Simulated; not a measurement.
# AlH₂S (doublet): the correlation ladder, def2-QZVPP

Aim: climb from Hartree-Fock through coupled cluster for AlH₂S (doublet) at one geometry and basis, and see what each rung misses.

Program: an electronic-structure code, Gaussian basis. Level of theory: def2-QZVPP, core rule «outside noble gas», up to 10 orbitals frozen. These are calculated values, not measurements.

To be run: UHF; ROHF; CCSD(T) on UHF.

## (1) The system

The geometry is a PBE0/def2-TZVP stationary point (not a proven minimum) of the parent state, kept for this charge and spin.

4 atoms, charge 0, spin multiplicity 2.

Atoms are counted from 1 here; the program's logs count them from 0.

Bond lengths: Al1–S2 2.200 Å, Al1–H3 1.767 Å, Al1–H4 1.767 Å. Angles: S2–Al1–H3 67.9°, S2–Al1–H4 67.9°, H3–Al1–H4 135.8°.

Coordinates:

```xyz
4

Al    0.00000    0.00000    1.17734
S     0.00000    0.00000   -1.02290
H     0.00000    1.63691    0.51238
H     0.00000   -1.63691    0.51238
```

In the tables R marks a restricted open-shell determinant and U an unrestricted one; energies count from the table's Hartree-Fock row.

## (2) UHF

Input file in.yaml:

```yaml
crystal:
  periodic: [false, false, false]
  atoms:
    - {symbol: Al, position_ang: [0.000000, 0.000000, 1.177341]}
    - {symbol: S, position_ang: [0.000000, 0.000000, -1.022903]}
    - {symbol: H, position_ang: [0.000000, 1.636908, 0.512382]}
    - {symbol: H, position_ang: [0.000000, -1.636908, 0.512382]}
basis:
  gaussian: {orbitals: "def2-QZVPP.json"}
magnetization: {spin_polarized: true, initial_magnetization: 1}
hamiltonian: {xc: hf}
output: {orbitals: {seedname: orbitals}}
```

Command:

```
dft run in.yaml --threads 1 --pin off --events-out ev --progress --plain --max-ram 2393MiB
```

Log:

```text
Functional definition: HF
  name "HF"
  cite "Fock, Z. Phys. 61, 126 (1930) doi:10.1007/BF01340294"
  parent pbe
  exchange = exact_x
  correlation = 0
992 factors; their error is unknown
mean field evaluation 1: about -17426.5463 eV, gradient 1.6e1 eV
mean field evaluation 2: about -17428.3787 eV, gradient 1.1e1 eV
mean field evaluation 4: about -17429.2758 eV, gradient 1.1e0 eV
mean field evaluation 8: about -17429.3326 eV, gradient 5.3e-1 eV
mean field evaluation 16: about -17429.5764 eV, gradient 5.1e-1 eV
mean field evaluation 32: about -17429.5760 eV, gradient 5.2e-1 eV
mean field evaluation 64: about -17423.8475 eV, gradient 7.0e0 eV
mean field evaluation 96: about -17428.7585 eV, gradient 1.8e0 eV
mean field evaluation 128: about -17427.2204 eV, gradient 9.4e0 eV
mean field evaluation 160: about -17429.0398 eV, gradient 2.4e0 eV
mean field evaluation 192: about -17427.9404 eV, gradient 2.1e-1 eV
mean field evaluation 224: about -17428.2915 eV, gradient 1.7e0 eV
mean field evaluation 256: about -17429.3426 eV, gradient 1.6e-2 eV
mean field evaluation 288: about -17427.8994 eV, gradient 4.1e-2 eV
mean field evaluation 320: about -17413.6674 eV, gradient 1.5e1 eV
mean field -17429.57649231 eV, -640.5251219012 hartree, gradient 1.3e-5 eV, S^2 1.310248; 11 other end points of the search recorded, 0 dependent functions left out
reference -17429.57649231 eV, -640.5251219012 hartree; 16, 15 occupied and 184, 185 virtual orbitals, 992 factors
Total energy: -17429.57649231 eV, -640.5251219012 hartree
```

Run time: 48 s. Hardware: 1 thread of Arm Neoverse V2, shared host; peak memory 0.51 GiB.

From the report: ⟨S²⟩ of the determinant 1.310 (pure doublet: 0.75). The determinant is far from a pure spin state, so its energy mixes those of several spin states (harmless only where they are near-degenerate, as at dissociation).

## (3) ROHF

Changes to in.yaml since step 2:

```diff
@@ -9,3 +9,3 @@
   gaussian: {orbitals: "def2-QZVPP.json"}
-magnetization: {spin_polarized: true, initial_magnetization: 1}
+magnetization: {spin_polarized: false, initial_magnetization: 1}
 hamiltonian: {xc: hf}
```

Same command.

Log:

```text
Functional definition: HF
  name "HF"
  cite "Fock, Z. Phys. 61, 126 (1930) doi:10.1007/BF01340294"
  parent pbe
  exchange = exact_x
  correlation = 0
992 factors; their error is unknown
mean field evaluation 1: about -17426.3832 eV, gradient 2.1e1 eV
mean field evaluation 2: about -17427.7634 eV, gradient 1.8e1 eV
mean field evaluation 4: about -17429.0895 eV, gradient 8.6e-1 eV
mean field evaluation 8: about -17429.1910 eV, gradient 7.2e-1 eV
mean field evaluation 16: about -17426.9062 eV, gradient 1.6e1 eV
mean field evaluation 32: about -17425.8406 eV, gradient 1.9e1 eV
mean field evaluation 64: about -17427.7210 eV, gradient 2.7e0 eV
mean field -17429.19114465 eV, -640.5109606359 hartree, gradient 1.5e-5 eV, S^2 0.750000; 1 other end points of the search recorded, 0 dependent functions left out
reference -17429.19114465 eV, -640.5109606359 hartree; 16, 15 occupied and 184, 185 virtual orbitals, 992 factors
Total energy: -17429.19114465 eV, -640.5109606359 hartree
```

Run time: 11 s. Hardware: 1 thread of Arm Neoverse V2, shared host; peak memory 0.5 GiB.

## (4) CCSD(T) on UHF

Changes to in.yaml since step 3:

```diff
@@ -9,4 +9,3 @@
   gaussian: {orbitals: "def2-QZVPP.json"}
-magnetization: {spin_polarized: false, initial_magnetization: 1}
-hamiltonian: {xc: hf}
-output: {orbitals: {seedname: orbitals}}
+magnetization: {spin_polarized: true, initial_magnetization: 1}
+correlation: {method: ccsd_t, electrons: outside_noble_gas}
```

Command:

```
dft run in.yaml --threads 4 --pin off --events-out ev --progress --plain --max-ram 9574MiB
```

Log, cut to the lines that bear on the results:

```text
Functional definition: HF
  name "HF"
  cite "Fock, Z. Phys. 61, 126 (1930) doi:10.1007/BF01340294"
  parent pbe
[...]
1163 factors; integrals over basis functions are off by at most 9.0e-4 eV
[...]
mean field -17429.57680900 eV, -640.5251335391 hartree, gradient 1.5e-6 eV, S^2 1.310249; 41 other end points of the search recorded, 0 dependent functions left out
determinant -17429.57680900 eV, -640.5251335391 hartree, with singles and doubles -17437.84540091 eV, -640.8289986875 hartree
determinant -17429.37947428 eV, -640.5178816220 hartree, with singles and doubles -17437.80815483 eV, -640.8276299191 hartree
determinant -17429.36499467 eV, -640.5173495062 hartree, with singles and doubles -17437.84327907 eV, -640.8289207113 hartree
determinant -17428.37733484 eV, -640.4810536771 hartree, with singles and doubles -17436.10831981 eV, -640.7651621342 hartree
[...]
determinant -17429.36499467 eV, -640.5173495062 hartree, with singles and doubles -17437.68245306 eV, -640.8230104641 hartree
determinant -17429.37232350 eV, -640.5176188357 hartree, with singles and doubles -17437.86359762 eV, -640.8296674042 hartree
determinant -17429.37232350 eV, -640.5176188357 hartree, with singles and doubles -17437.69756754 eV, -640.8235659110 hartree
determinant -17429.34287724 eV, -640.5165367057 hartree, with singles and doubles -17437.92351046 eV, -640.8318691604 hartree
10 core orbitals not correlated: weight in the atoms' cores, before any rotation towards them, 1.000 or more for the frozen orbitals, at most 0.000 for the correlated occupied ones
reference -17429.57680900 eV, -640.5251335391 hartree; 6, 5 occupied and 184, 185 virtual orbitals, 1163 factors
second order -6.98985857 eV of doubles, -0.00000000 eV of singles
cycle   1  -8.12831365 eV  change    2.3e-6 eV  update   3.3e-6
perturbative correction -0.49313325 eV, -0.0181223128 hartree
Total energy: -17438.19825590 eV, -640.8419658689 hartree
```

Run time: 3.9 min. Hardware: 4 threads of Arm Neoverse V2, shared host; peak memory 5.5 GiB.

From the report: ⟨S²⟩ of the determinant 1.310 (pure doublet: 0.75); correlation -8.6214 eV; T1 0.077; largest double amplitude 0.10. The determinant is far from a pure spin state, so its energy mixes those of several spin states (harmless only where they are near-degenerate, as at dissociation).

## (5) Misses and costs

No level here is safe as a reference; UCCSD(T) serves as a yardstick only. Rows without a time come out of other runs: HF, MP2 and CCSD of CCSD(T), CCSDT of CCSDT(Q).

```
  method  energy from the lowest ROHF (kcal/mol)  from UCCSD(T) (kcal/mol)     time
     ROHF                                   0.00                   +207.71         
     UHF                                  -8.89                   +198.82         
    UMP2                                -170.08                    +37.63         
   UCCSD                                -196.34                    +11.37         
UCCSD(T)                                -207.71                         0  3.9 min
```

## (6) Summary of results

| quantity | value |
| --- | --- |
| UCCSD(T) from the ROHF energy | -9.0071 eV |
| UMP2 from UCCSD(T) | +37.63 kcal/mol |

**Reading.** Warnings: spin contamination.
